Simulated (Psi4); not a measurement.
# CO (carbon monoxide): wB97X-D/cc-pVDZ-F12 (density fitting)

Aim: the energy change on altering one bond length of CO (carbon monoxide) at wB97X-D/cc-pVDZ-F12 (density fitting), from 2 runs. 

The results are computed with Psi4 1.11.

4 further runs of the same task are left out: 2 that didn't finish, 2 set aside as unsound or not needed.

**The experiment to reproduce.**

From NIST CCCBDB, for the gas: dipole moment 0.11 D; mean polarisability 13.18 bohr³.

The results are compared with them further down.

## 1. The molecule

The species is CO (2 atoms), meant as a singlet with charge 0. SMILES: `[C-]#[O+]`. The coordinates come from a PBE0-D4/def2-TZVP relaxation.

Bond lengths: C1–O2 1.123 Å.

## 2. The polarisability at wB97X-D/cc-pVDZ-F12 (density fitting)

The input, job.py:

```python
import psi4

psi4.set_memory('1600 MB')
psi4.set_num_threads(1)
psi4.set_output_file('psi4.out', False)

molecule = psi4.geometry("""
0 1
C      0.479900    -0.155100     0.247200
O     -0.479900     0.155100    -0.247200
units angstrom
symmetry c1
""")

psi4.set_options(dict(basis='cc-pVDZ-F12', reference='rks', scf_type='mem_df'))

e_tot = psi4.properties("wb97x-d", properties=['dipole_polarizabilities'])
print(f'total energy {e_tot:.8f} hartree = {e_tot * 27.211386:.5f} eV')
```

The run is started by

```
$ python job.py
```

psi4.out:

```text
[...]
  Running in c1 symmetry.
[...]
  Nuclear repulsion =   22.611783293223233
[...]
  Multiplicity = 1
[...]
  Nalpha       = 7
  Nbeta        = 7
[...]
    Number of basis functions: 60
[...]
   @DF-RKS iter   1:  -113.27287665110438   -6.56051e-01   6.19174e-03 DIIS/ADIIS
[...]
   @DF-RKS iter   7:  -113.31517096976010   -3.33617e-08   3.37364e-07 DIIS
[...]
    Orbital Energies [Eh]
    ---------------------
    Doubly Occupied:
       1A    -19.361482     2A    -10.406738     3A     -1.275358
       4A     -0.674192     5A     -0.570349     6A     -0.570349
       7A     -0.469820
[...]
  @DF-RKS Final Energy:  -113.31517096976010
   => Energetics <=
    Nuclear Repulsion Energy =             22.6117832932232332
    One-Electron Energy =                -198.5581736753111954
    Two-Electron Energy =                  72.3439121640201961
    DFT Exchange-Correlation Energy =      -9.7126921279118008
    Empirical Dispersion Energy =          -0.0000006237805355
    VV10 Nonlocal Energy =                  0.0000000000000000
    Total Energy =                       -113.3151709697601035
[...]
 Multipole Moments:
 ------------------------------------------------------------------------------------
     Multipole            Electronic (a.u.)      Nuclear  (a.u.)        Total (a.u.)
 ------------------------------------------------------------------------------------
 L = 1.  Multiply by 2.5417464519 to convert [e a0] to [Debye]
 Dipole X            :         -0.0000000            0.0000000           -0.0000000
 Dipole Y            :          0.0000000            0.0000000            0.0000000
 Dipole Z            :         -0.0470433           -0.0023137           -0.0493570
 Magnitude           :                                                    0.0493570
[...]
```

Standard output:

```text
total energy -113.31517097 hartree = -3083.46286 eV
```

It took 6.9 s on 1 thread of Intel Xeon Platinum 8375C at 2.90GHz (Ice Lake), shared host; peak memory 0.29 GiB.

## 3. The distorted shape

The input, co.xyz:

```xyz
2
CO
C      0.671863    -0.217141     0.346081
O     -0.479900     0.155100    -0.247200
```

The input, job.py:

```python
import psi4

psi4.set_memory(1600000000)
psi4.set_num_threads(1)
psi4.core.set_output_file('run.log', False)

with open('co.xyz') as f:
    atoms = ''.join(f.readlines()[2:])
mol = psi4.geometry('0 1\n' + atoms + 'symmetry c1')

psi4.set_options({
    'reference': 'rks',
    'scf_type': 'mem_df',
})

e_tot, wfn = psi4.properties("wb97x-d/cc-pVDZ-F12", properties=['dipole_polarizabilities'], molecule=mol, return_wfn=True)
print(f'total energy {e_tot:.8f} hartree = {e_tot * 27.211386:.5f} eV')
```

The run is started by

```
$ python job.py
```

run.log:

```text
[...]
  Running in c1 symmetry.
[...]
  Nuclear repulsion =   18.843106901061564
[...]
  Multiplicity = 1
[...]
  Nalpha       = 7
  Nbeta        = 7
[...]
    Number of basis functions: 60
[...]
   @DF-RKS iter   1:  -113.16633638916655   -8.87190e-01   7.79553e-03 ADIIS/DIIS
[...]
   @DF-RKS iter   7:  -113.24369536347515   -5.93783e-08   6.37419e-07 DIIS
[...]
    Orbital Energies [Eh]
    ---------------------
    Doubly Occupied:
       1A    -19.364047     2A    -10.480566     3A     -1.161303
       4A     -0.677152     5A     -0.501828     6A     -0.501828
       7A     -0.482629
[...]
  @DF-RKS Final Energy:  -113.24369536347515
   => Energetics <=
    Nuclear Repulsion Energy =             18.8431069010615637
    One-Electron Energy =                -191.2896309254418838
    Two-Electron Energy =                  68.7719246873824801
    DFT Exchange-Correlation Energy =      -9.5690941638952598
    Empirical Dispersion Energy =          -0.0000018625820484
    VV10 Nonlocal Energy =                  0.0000000000000000
    Total Energy =                       -113.2436953634751546
[...]
 Multipole Moments:
 ------------------------------------------------------------------------------------
     Multipole            Electronic (a.u.)      Nuclear  (a.u.)        Total (a.u.)
 ------------------------------------------------------------------------------------
 L = 1.  Multiply by 2.5417464519 to convert [e a0] to [Debye]
 Dipole X            :          0.0000000           -0.0000000            0.0000000
 Dipole Y            :          0.0000000            0.0000000            0.0000000
 Dipole Z            :          0.3011629           -0.0027764            0.2983865
 Magnitude           :                                                    0.2983865
[...]
```

The script printed:

```text
total energy -113.24369536 hartree = -3081.51791 eV
```

Wall time 7.2 s (1 thread of Intel Xeon Platinum 8375C at 2.90GHz (Ice Lake), shared host); peak memory 0.29 GiB.

## 4. Outcome

At wB97X-D/cc-pVDZ-F12 (density fitting):

| quantity | value |
| --- | --- |
| first shape: total energy | -113.31517 Eh |
| first shape: dipole moment | 0.13 D |
| first shape: HOMO energy | -12.78 eV |
| first shape: LUMO energy | 1.10 eV |
| first shape: HOMO–LUMO gap | 13.88 eV |
| first shape: dispersion energy | 0.00 kJ/mol |
| first shape: mean static polarisability | 12.3 bohr³ |
| distorted shape: total energy | -113.24370 Eh |
| distorted shape: dipole moment | 0.76 D |
| distorted shape: HOMO energy | -13.13 eV |
| distorted shape: LUMO energy | -0.71 eV |
| distorted shape: HOMO–LUMO gap | 12.43 eV |
| distorted shape: dispersion energy | 0.00 kJ/mol |
| distorted shape: mean static polarisability | 14.4 bohr³ |
| energy change with the C1–O2 bond stretched from 1.123 to 1.348 Å | 1.945 eV |

What this shows: With the C1–O2 bond stretched from 1.123 to 1.348 Å the energy rises by 1.94 eV (188 kJ/mol). The first shape isn't relaxed at this level, so the change isn't measured from a minimum. The measured dipole moment is 0.11 D (NIST CCCBDB); the computed value is 0.02 D (14 %) too high. The measured mean polarisability is 13.2 bohr³ (NIST CCCBDB); the computed value is 0.8 bohr³ (6 %) too low.
